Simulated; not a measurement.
System: rock-salt EuSe. Method: PBEsol-D3(BJ) (PAW).

Run with plane-wave cutoff 520 eV, 16×16×16 k mesh, Fermi–Dirac smearing 0.05 eV, spin-polarised with parallel moments, scalar-relativistic PAW data made under PBE.

Energies at three volumes about the minimum:

```csv
V (Å³/atom),E − E_lowest (meV/atom)
24.868,1.86
25.376,0.00
25.884,1.74
```

Q: Fit a parabola by hand: where is the minimum, and what is the bulk modulus?

A: Slopes: (0.00 − 1.86)/(25.376 − 24.868) = -3.661 and (1.74 − 0.00)/(25.884 − 25.376) = 3.425 meV/Å³. Curvature E″ = 2 × (3.425 − (-3.661))/(25.884 − 24.868) = 13.949 meV/Å⁶. From the middle of the first interval, the slope vanishes at V0 = 25.1220 − (-3.661)/13.949 = 25.384 Å³/atom. B = V0 E″ = 25.384 × 13.949 meV/Å³ × 0.1602 GPa per meV/Å³ = 56.7 GPa. The full Birch–Murnaghan fit to all volumes gives V0 = 25.375 Å³/atom and B0 = 56.9 GPa.

Measured, for comparison: bulk modulus 52 GPa (room temperature, no zero-point or thermal correction; as tabulated in arXiv:1003.2039). Computed (rounded) less measured: bulk modulus +9 %. A static lattice is as a rule a little smaller and stiffer than an uncorrected measurement, which narrows the difference in the bulk modulus and would widen misses of the other sign.

Note: the magnetic order was assumed, not searched for or taken from measurement; the 4f shell is treated without U or exact exchange, so its levels and filling can be wrong, and the run came out metallic, whereas EuSe is a semiconductor; the volume lies 14 % below that of the published cell, so the nearness of the bulk modulus to the measured one is no sign that the method describes EuSe well.
